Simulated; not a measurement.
# CH₅ (doublet): correlated methods under varied settings at distance C1–H5 along a hydrogen transfer = 1.090 Å, part 2 of 2

Gaussian basis; the settings change from run to run. Earlier steps stand in the parts before.

## 6. BCCD(T) on ROHF/cc-pVDZ

Input file in.yaml:

```yaml
crystal:
  periodic: [false, false, false]
  atoms:
    - {symbol: C, position_ang: [-0.139039, 0.000000, 0.000000]}
    - {symbol: H, position_ang: [-0.502245, 1.027301, 0.000000]}
    - {symbol: H, position_ang: [-0.502245, -0.513650, 0.889668]}
    - {symbol: H, position_ang: [-0.502245, -0.513650, -0.889669]}
    - {symbol: H, position_ang: [0.950578, 0.000000, 0.000000]}
    - {symbol: H, position_ang: [2.212961, 0.000000, 0.000000]}
basis:
  gaussian: {orbitals: cc-pVDZ}
magnetization: {spin_polarized: false, initial_magnetization: 1}
correlation: {method: bccd_t, electrons: all}
accuracy: high
```

Command:

```
$ dft run in.yaml --threads 1 --pin off --events-out ev --progress --plain --max-ram 2393MiB
```

The log of the run:

```text
Functional definition: HF
  name "HF"
  cite "Fock, Z. Phys. 61, 126 (1930) doi:10.1007/BF01340294"
  parent pbe
  exchange = exact_x
  correlation = 0
882 factors; integrals over basis functions are off by at most 3.2e-9 eV
mean field evaluation 1: about -1105.3937 eV, gradient 1.8e1 eV
mean field evaluation 2: about -1105.3937 eV, gradient 1.8e1 eV
mean field evaluation 4: about -1106.7983 eV, gradient 2.4e0 eV
mean field evaluation 8: about -1106.8452 eV, gradient 6.1e-5 eV
mean field evaluation 16: about -1106.8455 eV, gradient 6.8e-2 eV
mean field -1106.84517478 eV, -40.6758099266 hartree, gradient 1.3e-8 eV, S^2 0.750000; 0 other end points of the search recorded, 0 dependent functions left out
reference -1106.84517478 eV, -40.6758099266 hartree; 6, 5 occupied and 33, 34 virtual orbitals, 882 factors
second order -4.61095568 eV of doubles, -0.02694049 eV of singles
cycle   1  -5.13672708 eV  change   -5.0e-1 eV  update   4.5e-2
cycle   2  -5.29286022 eV  change   -1.6e-1 eV  update   1.7e-2
cycle   3  -5.30860603 eV  change   -1.6e-2 eV  update   6.9e-3
cycle   4  -5.30781774 eV  change    7.9e-4 eV  update   3.5e-3
cycle   5  -5.30646756 eV  change    1.4e-3 eV  update   1.1e-3
cycle   6  -5.30639704 eV  change    7.1e-5 eV  update   2.7e-4
cycle   7  -5.30638602 eV  change    1.1e-5 eV  update   6.4e-5
cycle   8  -5.30638006 eV  change    6.0e-6 eV  update   1.7e-5
cycle   9  -5.30638142 eV  change   -1.4e-6 eV  update   5.2e-6
cycle  10  -5.30638415 eV  change   -2.7e-6 eV  update   2.1e-6
cycle  11  -5.30638466 eV  change   -5.2e-7 eV  update   8.3e-7
cycle  12  -5.30638449 eV  change    1.7e-7 eV  update   2.8e-7
cycle  13  -5.30638434 eV  change    1.5e-7 eV  update   1.2e-7
cycle  14  -5.30638432 eV  change    2.4e-8 eV  update   4.2e-8
cycle  15  -5.30638430 eV  change    1.4e-8 eV  update   1.7e-8
cycle  16  -5.30638411 eV  change    1.9e-7 eV  update   5.0e-8
cycle  17  -5.30638407 eV  change    3.5e-8 eV  update   1.4e-8
cycle  18  -5.30638407 eV  change    6.2e-9 eV  update   3.8e-9
cycle  19  -5.30638407 eV  change    1.3e-9 eV  update   1.4e-9
cycle  20  -5.30638407 eV  change  -4.7e-11 eV  update  5.5e-10
perturbative correction -0.11442930 eV, -0.0042051993 hartree
Total energy: -1112.26598815 eV, -40.8750211435 hartree
```

Wall time 2.3 s (1 thread of Arm Neoverse V2, shared host).

From the report: correlation -5.4208 eV; largest double amplitude 0.03.

## 7. CASSCF(9,5)/6-31G

in.yaml, as its differences from that of step 6:

```diff
@@ -10,5 +10,4 @@
 basis:
-  gaussian: {orbitals: cc-pVDZ}
+  gaussian: {orbitals: 6-31G}
 magnetization: {spin_polarized: false, initial_magnetization: 1}
-correlation: {method: bccd_t, electrons: all}
-accuracy: high
+correlation: {active_space: {window: {electrons: 9, orbitals: 5}}}
```

Same command.

The log of the run:

```text
Functional definition: HF
  name "HF"
  cite "Fock, Z. Phys. 61, 126 (1930) doi:10.1007/BF01340294"
  parent pbe
  exchange = exact_x
  correlation = 0
287 factors; integrals over basis functions are off by at most 3.5e-4 eV
mean field evaluation 1: about -1105.1900 eV, gradient 1.6e1 eV
mean field evaluation 2: about -1105.1858 eV, gradient 1.6e1 eV
mean field evaluation 4: about -1106.2884 eV, gradient 2.1e0 eV
mean field evaluation 8: about -1106.3196 eV, gradient 6.6e-3 eV
mean field -1106.31958841 eV, -40.6564949838 hartree, gradient 3.8e-6 eV, S^2 0.750000; 0 other end points of the search recorded, 0 dependent functions left out
reference -1106.31958841 eV, -40.6564949838 hartree; 6, 5 occupied and 13, 14 virtual orbitals, 287 factors
state -1106.31958841 eV, -40.6564949838 hartree
Total energy: -1106.31958841 eV, -40.6564949838 hartree
```

Wall time 0.12 s (1 thread of Arm Neoverse V2, shared host).

From the report: 5 determinants; active occupations 2.00, 2.00, 2.00, 2.00, 1.00. With so small a space the active step adds no correlation: the energy is the mean field's.

## 8. CISD/cc-pVTZ-DK

in.yaml, as its differences from that of step 7:

```diff
@@ -10,4 +10,5 @@
 basis:
-  gaussian: {orbitals: 6-31G}
+  gaussian: {orbitals: cc-pVTZ-DK}
 magnetization: {spin_polarized: false, initial_magnetization: 1}
-correlation: {active_space: {window: {electrons: 9, orbitals: 5}}}
+correlation: {active_space: {ras: {orbitals: [4, 1, 94], electrons: 9, max_holes: 2, max_particles: 2}, fixed_orbitals: true}}
+scf: {lower_state_search: full}
```

Same command.

The log of the run:

```text
Functional definition: HF
  name "HF"
  cite "Fock, Z. Phys. 61, 126 (1930) doi:10.1007/BF01340294"
  parent pbe
  exchange = exact_x
  correlation = 0
534 factors; integrals over basis functions are off by at most 1.2e-3 eV
mean field evaluation 1: about -1105.9051 eV, gradient 2.1e1 eV
mean field evaluation 2: about -1105.9045 eV, gradient 2.1e1 eV
mean field evaluation 4: about -1107.5962 eV, gradient 2.6e0 eV
mean field evaluation 8: about -1107.6562 eV, gradient 6.4e-2 eV
mean field evaluation 16: about -1042.2521 eV, gradient 5.2e1 eV
mean field evaluation 32: about -1107.6590 eV, gradient 1.7e-1 eV
mean field -1107.65625392 eV, -40.7056165352 hartree, gradient 2.8e-6 eV, S^2 0.750000; 3 other end points of the search recorded, 0 dependent functions left out
reference -1107.65625392 eV, -40.7056165352 hartree; 6, 5 occupied and 94, 95 virtual orbitals, 534 factors
state -1113.55151294 eV, -40.9222633083 hartree
Total energy: -1113.55151294 eV, -40.9222633083 hartree
Relativity: scalar
```

Run time: 20 s. Hardware: 1 thread of Arm Neoverse V2, shared host; peak memory 0.61 GiB.

From the report: 189,036 determinants.

## 9. The runs in one table

Where basis and cores are those of an earlier FCI/6-31G run (-1109.6915 eV), and the state is the same kind, the miss against it is given.

| level | correlated | functions | energy (eV) | from FCI (meV) | time |
| --- | --- | --- | --- | --- | --- |
| MRCISD+Q(relaxed)(1,3)/6-31G (mean of several states) | outside noble gas | 19 | -1104.4244 |  | 0.9 s |
| CASSCF(5,5)/def2-SVP (mean of several states) |  | 39 | -1100.6761 |  | 2.9 s |
| BCCD on ROHF/6-31G | outside noble gas | 19 | -1109.6338 | 57.8 | 0.42 s |
| MRCISD+Q(relaxed)(9,7)/6-31G (lowest root of an average) | valence | 19 | -1109.6906 |  | 3.9 s |
| BCCD(T) on ROHF/cc-pVDZ | all | 39 | -1112.2660 |  | 2.3 s |
| CASSCF(9,5)/6-31G |  | 19 | -1106.3196 | 3371.9 | 0.12 s |
| CISD/cc-pVTZ-DK | outside noble gas | 100 | -1113.5515 |  | 20 s |

## 10. Summary of results

This closing draws on all 2 parts.

| quantity | value |
| --- | --- |
| runs | 7 |
| quickest | CASSCF(9,5)/6-31G, 0.12 s |
| slowest | CISD/cc-pVTZ-DK, 20 s |

In words: Total energies in different bases, with other cores or another treatment of relativity can't be set against each other. CISD/cc-pVTZ-DK took 167 times as long as CASSCF(9,5)/6-31G; the jobs differ in more than the method. Hartree-Fock, CASSCF and CASCI lack dynamic correlation by design.
